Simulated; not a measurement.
# BeNaH (singlet): one geometry, many settings at distance Be1–H3 = 1.369 Å

What do other methods and options give for BeNaH (singlet) at this geometry, and how long do they take?

Computed with an electronic-structure code, Gaussian basis. Level: the settings change from run to run.

34 further runs of the same task are left out: 22 for a known fault of the program, 10 that didn't finish, 2 set aside as unsound or not needed. Runs told in other sessions of the task aren't counted.

## (1) What is computed

The geometry derives from a PBE0/def2-TZVP stationary point (not a proven minimum). One bond is set to the value named and the two fragments are kept rigid.

3 atoms, charge 0, spin multiplicity 1.

Atoms are counted from 1 here; the program's logs count them from 0.

Bond lengths: Be1–H3 1.369 Å.

As a file:

```csv
atom,x (Å),y (Å),z (Å)
Be1,0.0000,0.0000,0.4361
Na2,0.0000,0.0000,-2.2413
H3,0.0000,0.0000,1.8052
```

## (2) MP2 on RHF/def2-mTZVP

in.yaml reads:

```yaml
crystal:
  periodic: [false, false, false]
  atoms:
    - {symbol: Be, position_ang: [0.000000, 0.000000, 0.436100]}
    - {symbol: Na, position_ang: [0.000000, 0.000000, -2.241300]}
    - {symbol: H, position_ang: [0.000000, 0.000000, 1.805200]}
basis:
  gaussian: {orbitals: def2-mTZVP}
magnetization: {spin_polarized: false}
correlation: {method: mp2, electrons: all}
output: {forces: true}
```

Command:

```
> dft run in.yaml --threads 1 --pin off --events-out ev --progress --plain --max-ram 2393MiB
```

The log of the run:

```text
Functional definition: HF
  name "HF"
  cite "Fock, Z. Phys. 61, 126 (1930) doi:10.1007/BF01340294"
  parent pbe
  exchange = exact_x
  correlation = 0
343 factors; integrals over basis functions are off by at most 1.5e-4 eV
mean field evaluation 1: about -4816.3950 eV, gradient 7.1e0 eV
mean field evaluation 2: about -4816.3923 eV, gradient 7.1e0 eV
mean field evaluation 4: about -4816.8671 eV, gradient 3.3e-1 eV
mean field evaluation 8: about -4816.8674 eV, gradient 1.1e-3 eV
mean field -4816.86736779 eV, -177.0166107762 hartree, gradient 2.6e-6 eV, S^2 0.000000; 0 other end points of the search recorded, 0 dependent functions left out
reference -4816.86736779 eV, -177.0166107762 hartree; 8, 8 occupied and 20, 20 virtual orbitals, 343 factors
second order -3.23719698 eV of doubles, -0.00000000 eV of singles
the calculation of the forces begins
Total energy: -4820.10456477 eV, -177.1355755710 hartree
Atom 0 at     0.000000     0.000000     0.436100 Å, force    -0.000000     0.000000    -0.059704 eV/Å
Atom 1 at     0.000000     0.000000    -2.241300 Å, force     0.000000    -0.000000    -0.146242 eV/Å
Atom 2 at     0.000000     0.000000     1.805200 Å, force    -0.000000    -0.000000     0.205945 eV/Å
Dipole moment:    -0.000000     0.000000    -1.120208 e Å
```

It took 0.24 s on 1 thread of Intel Xeon at 2.60GHz, shared host.

## (3) CCSD on UHF/6-31G

in.yaml, as its differences from that of step 2:

```diff
@@ -7,5 +7,5 @@
 basis:
-  gaussian: {orbitals: def2-mTZVP}
-magnetization: {spin_polarized: false}
-correlation: {method: mp2, electrons: all}
+  gaussian: {orbitals: 6-31G}
+magnetization: {spin_polarized: true, initial_magnetization: 0}
+correlation: {method: ccsd, electrons: valence}
 output: {forces: true}
```

Same command.

The log of the run:

```text
Functional definition: HF
  name "HF"
  cite "Fock, Z. Phys. 61, 126 (1930) doi:10.1007/BF01340294"
  parent pbe
  exchange = exact_x
  correlation = 0
289 factors; integrals over basis functions are off by at most 2.3e-4 eV
mean field evaluation 1: about -4815.9928 eV, gradient 4.9e0 eV
mean field evaluation 2: about -4815.9931 eV, gradient 4.8e0 eV
mean field evaluation 4: about -4816.4750 eV, gradient 1.8e-1 eV
mean field evaluation 8: about -4816.4751 eV, gradient 1.0e-4 eV
mean field evaluation 16: about -4816.3547 eV, gradient 8.3e-1 eV
mean field evaluation 32: about -4816.4728 eV, gradient 8.5e-2 eV
mean field evaluation 64: about -4810.1862 eV, gradient 5.4e-2 eV
mean field evaluation 96: about -4814.2280 eV, gradient 2.9e0 eV
mean field evaluation 128: about -4814.3679 eV, gradient 7.1e-2 eV
mean field -4816.47512234 eV, -177.0021960220 hartree, gradient 8.2e-7 eV, S^2 0.000000; 6 other end points of the search recorded, 0 dependent functions left out
determinant -4816.47512234 eV, -177.0021960220 hartree, with singles and doubles -4817.83624847 eV, -177.0522164844 hartree
determinant -4814.50282454 eV, -176.9297154148 hartree, with singles and doubles -4815.65170010 eV, -176.9719358129 hartree
determinant -4814.36788338 eV, -176.9247564184 hartree, with singles and doubles -4815.70407561 eV, -176.9738605772 hartree
1 core orbitals not correlated: weight in the atoms' cores, before any rotation towards them, 1.000 or more for the frozen orbitals, at most 0.000 for the correlated occupied ones
reference -4816.47512234 eV, -177.0021960220 hartree; 7, 7 occupied and 16, 16 virtual orbitals, 289 factors
second order -0.92379515 eV of doubles, -0.00000000 eV of singles
cycle   1  -1.34964430 eV  change   -3.5e-2 eV  update   1.7e-2
cycle   2  -1.35319709 eV  change   -3.6e-3 eV  update   5.2e-3
cycle   3  -1.35493781 eV  change   -1.7e-3 eV  update   2.2e-3
cycle   4  -1.35580749 eV  change   -8.7e-4 eV  update   8.0e-4
cycle   5  -1.35596428 eV  change   -1.6e-4 eV  update   3.6e-4
cycle   6  -1.35601685 eV  change   -5.3e-5 eV  update   1.7e-4
cycle   7  -1.35604795 eV  change   -3.1e-5 eV  update   7.6e-5
cycle   8  -1.35605766 eV  change   -9.7e-6 eV  update   2.4e-5
cycle   9  -1.35605972 eV  change   -2.1e-6 eV  update   8.3e-6
cycle  10  -1.35605950 eV  change    2.2e-7 eV  update   3.1e-6
cycle  11  -1.35605930 eV  change    2.1e-7 eV  update   1.4e-6
cycle  12  -1.35605926 eV  change    3.4e-8 eV  update   7.2e-7
cycle  13  -1.35605926 eV  change    5.6e-9 eV  update   3.9e-7
cycle  14  -1.35605929 eV  change   -2.9e-8 eV  update   1.7e-7
cycle  15  -1.35605923 eV  change    5.8e-8 eV  update   7.9e-8
cycle  16  -1.35605925 eV  change   -2.2e-8 eV  update   3.7e-8
the calculation of the forces begins
Total energy: -4817.83118159 eV, -177.0520302803 hartree
Atom 0 at     0.000000     0.000000     0.436100 Å, force     0.000000     0.000000    -0.037331 eV/Å
Atom 1 at     0.000000     0.000000    -2.241300 Å, force     0.000000    -0.000000    -0.150163 eV/Å
Atom 2 at     0.000000     0.000000     1.805200 Å, force    -0.000000    -0.000000     0.187494 eV/Å
Dipole moment:    -0.000000    -0.000000    -0.976377 e Å
```

Wall time 1.1 s (1 thread of Intel Xeon at 2.60GHz, shared host).

From the report: ⟨S²⟩ of the determinant 0.000 (pure singlet: 0.00); correlation -1.3561 eV; T1 0.013; largest double amplitude 0.07.

## (4) BCCD(T)/6-31G

in.yaml, as its differences from that of step 3:

```diff
@@ -7,5 +7,7 @@
 basis:
-  gaussian: {orbitals: 6-31G}
+  gaussian: {orbitals: 6-31G, point_charges: [{charge: 0.50, position_ang: [4.182, -0.395, 0.464]}]}
 magnetization: {spin_polarized: true, initial_magnetization: 0}
-correlation: {method: ccsd, electrons: valence}
+hamiltonian: {xc: {name: PBE0}}
+correlation: {method: bccd_t, electrons: outside_noble_gas}
+scf: {omitted_lower_state_checks: [cluster_reference]}
 output: {forces: true}
```

The command is unchanged.

The log of the run:

```text
Functional definition: PBE0
  name "PBE0"
  cite "Adamo & Barone, J. Chem. Phys. 110, 6158 (1999) doi:10.1063/1.478522"
  cite "Perdew, Burke & Ernzerhof, Phys. Rev. Lett. 77, 3865 (1996) doi:10.1103/PhysRevLett.77.3865"
  parent pbe
  parameter a = 0.25
  parameter kappa = 0.804
  parameter beta = 0.06672455060314922
  exchange = (1 - a)*pbe_x(kappa = kappa, mu = beta*pi^2/3) + a*exact_x
  correlation = pbe_c(beta = beta)
these checks for a lower state are left out or cut short: cluster_reference
289 factors; integrals over basis functions are off by at most 2.3e-4 eV
mean field evaluation 1: about -4827.7594 eV, gradient 6.0e0 eV
mean field evaluation 2: about -4827.7474 eV, gradient 6.0e0 eV
mean field evaluation 4: about -4828.3198 eV, gradient 5.4e-1 eV
mean field evaluation 8: about -4828.3245 eV, gradient 9.8e-4 eV
mean field evaluation 16: about -4828.1923 eV, gradient 9.1e-1 eV
mean field evaluation 32: about -4827.1394 eV, gradient 4.0e0 eV
mean field -4828.32449588 eV, -177.4376524679 hartree, gradient 2.2e-6 eV, S^2 0.000000; 6 other end points of the search recorded, 0 dependent functions left out
6 core orbitals not correlated: weight in the atoms' cores, before any rotation towards them, 1.000 or more for the frozen orbitals, at most 0.000 for the correlated occupied ones
reference -4816.55807228 eV, -177.0052443758 hartree; 2, 2 occupied and 16, 16 virtual orbitals, 289 factors
second order -0.87879756 eV of doubles, -0.02676129 eV of singles
cycle   1  -1.15012630 eV  change   -2.5e-1 eV  update   6.1e-2
cycle   2  -1.30415244 eV  change   -1.5e-1 eV  update   2.9e-2
cycle   3  -1.31211640 eV  change   -8.0e-3 eV  update   7.5e-3
cycle   4  -1.31305598 eV  change   -9.4e-4 eV  update   3.2e-3
cycle   5  -1.31371539 eV  change   -6.6e-4 eV  update   1.2e-3
cycle   6  -1.31358575 eV  change    1.3e-4 eV  update   4.3e-4
cycle   7  -1.31353418 eV  change    5.2e-5 eV  update   1.6e-4
cycle   8  -1.31358066 eV  change   -4.6e-5 eV  update   6.2e-5
cycle   9  -1.31358052 eV  change    1.4e-7 eV  update   2.5e-5
cycle  10  -1.31357214 eV  change    8.4e-6 eV  update   8.0e-6
cycle  11  -1.31357066 eV  change    1.5e-6 eV  update   3.2e-6
cycle  12  -1.31357101 eV  change   -3.6e-7 eV  update   1.3e-6
cycle  13  -1.31357185 eV  change   -8.4e-7 eV  update   5.5e-7
cycle  14  -1.31357181 eV  change    4.3e-8 eV  update   2.5e-7
perturbative correction -0.01740158 eV, -0.0006394963 hartree
the calculation of the forces begins
Total energy: -4817.88904567 eV, -177.0541567458 hartree
Atom 0 at     0.000000     0.000000     0.436100 Å, force     0.100960    -0.009536     0.010786 eV/Å
Atom 1 at     0.000000     0.000000    -2.241300 Å, force    -0.017806     0.001682    -0.221728 eV/Å
Atom 2 at     0.000000     0.000000     1.805200 Å, force     0.002306    -0.000218     0.199357 eV/Å
Dipole moment:    -0.291284     0.027512    -1.116222 e Å
Checks for a lower state left out: cluster_reference
```

It took 2 s on 1 thread of Intel Xeon at 2.60GHz, shared host.

From the report: ⟨S²⟩ of the determinant 0.000 (pure singlet: 0.00); correlation -1.3310 eV; largest double amplitude 0.07.

[end of part 1 of 2]
